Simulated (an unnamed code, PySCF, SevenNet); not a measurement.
How well does each level of theory give the bulk modulus B0 of zinc-blende GaP?

Reference value: 89.6 GPa (measured, 0 K value with the zero-point phonon effect removed; as tabulated in Mejia-Rodriguez and Trickey (2018), arXiv:1807.09216).

| level (code) | value (GPa) | cell (Å³/atom) |
|---|---|---|
| SevenNet-l3i5 | 72.5 | 20.86 |
| LDA (unnamed code) | 90.0 | 19.59 |
| PBE (unnamed code) | ? | 20.87 |
| PBE-D4 (unnamed code) | 85.8 | 20.05 |
| PBEsol-D3(BJ) (unnamed code) | 90.5 | 19.59 |
| r²SCAN+rVV10 (unnamed code) | 90.1 | 20.08 |
| B3LYP (VWN-RPA form) (unnamed code) | ? | 21.16 |
| r²SCANh (unnamed code) | 90.7 | 20.17 |
| Hartree–Fock (unnamed code) | ? | 21.35 |
| MP2 (PySCF) | 90.4 ± 3 | 20.71 |
| CCSD (PySCF) | ? | 20.92 |
| CCSD(T) (PySCF) | 85.5 ± 3 | 21.02 |

Question: Fill in the missing entries.

Answer: 
- PBE (unnamed code), value (GPa): 76.7
- B3LYP (VWN-RPA form) (unnamed code), value (GPa): 77.6
- Hartree–Fock (unnamed code), value (GPa): 93.5
- CCSD (PySCF), value (GPa): 87.1 ± 3

Errors against the reference: SevenNet-l3i5 -19.1 %, LDA +0.4 %, PBE -14.4 %, PBE-D4 -4.2 %, PBEsol-D3(BJ) +1.0 %, r²SCAN+rVV10 +0.6 %, B3LYP (VWN-RPA form) -13.4 %, r²SCANh +1.2 %, Hartree–Fock +4.4 %, MP2 +0.9 %, CCSD -2.8 %, CCSD(T) -4.6 %.

Once the reference is moved by up to 5.0 % (a margin picked here for doubts on the reference and the settings) and values within 1.7 % count as equal, the nearest can be LDA (+0.4 %), r²SCAN+rVV10 (+0.6 %), MP2 (+0.9 %), PBEsol-D3(BJ) (+1.0 %), r²SCANh (+1.2 %), CCSD (-2.8 %), PBE-D4 (-4.2 %), Hartree–Fock (+4.4 %) or CCSD(T) (-4.6 %). Of all levels in the table, SevenNet-l3i5 (-19.1 %) misses by most.

A ± on a computed value is a rough bar: the spread of its extrapolation, a floor set from checks against published values, or a statistical error. Each level is taken at its own relaxed cell. Cutoffs and k meshes differ between the levels. The MP2 and coupled-cluster values use pseudopotentials and leave the Ga 3d shell out of the correlation, which the bars don't cover, so their differences from the measured value aren't those of the levels alone. The unnamed code's density-functional and Hartree–Fock values are scalar-relativistic unless marked +SOC, with PAW data made under PBE.

Machine-learned potentials (SevenNet-l3i5) are trained on DFT data: a solid inside that data is no test of them.

Differences are worked out from the printed values.
